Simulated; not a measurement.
With PBE+D3(BJ) (plane waves, PAW), ZrS2 in the CdI2 type structure (P-3m1) relaxes to a = 3.635 Å, c = 5.720 Å. Zr has 6 nearest neighbours from 2.56 Å (octahedral); S has 3 nearest neighbours from 2.56 Å (trigonal pyramidal). Its formation energy from the elements is -1.59 eV/atom, with no fitted shifts.

The Kohn–Sham gap is 0.66 eV (indirect). The valence maximum lies at Γ and the conduction minimum at L (3 equivalent valleys). The screened hybrid HSE06 puts the gap at 1.42 eV. Gap from PBE+D3(BJ) with spin–orbit coupling: 0.65 eV. Electrons at the band edge weigh 0.29, 0.72, 2.5 mₑ (principal values). The hole mass is 0.21, 19, 19 mₑ (principal values).

An equation-of-state fit gives a bulk modulus of 32.0 GPa. Bader charges are Zr +2.06, S -1.03 e.

Measured, for comparison: gap (eV) 1.70 [fundamental, indirect; temperature not stated; as given in Miłosz Rybak, Tomasz Woźniak, Magdalena Birowska et al., Nanomaterials (2022), arXiv:2210.12074] against 0.66 (0.65 with spin–orbit coupling); HSE06 1.42; a (Å) 3.662 [temperature not stated; as given in Torbjörn Björkman, The Journal of Chemical Physics (2014), arXiv:1406.2436] against 3.635; c (Å) 5.805 [temperature not stated; as given in Torbjörn Björkman, The Journal of Chemical Physics (2014), arXiv:1406.2436] against 5.720. The calculation is for a static lattice.

The PBE+D3(BJ) relaxation kept the symmetry of its start. No spin polarisation was allowed. The references are the lowest solids computed at this level, not always the standard phases. Scalar-relativistic: spin–orbit coupling is off unless named, which matters more the heavier the elements.

Potentials: the later of the program's two PAW sets.
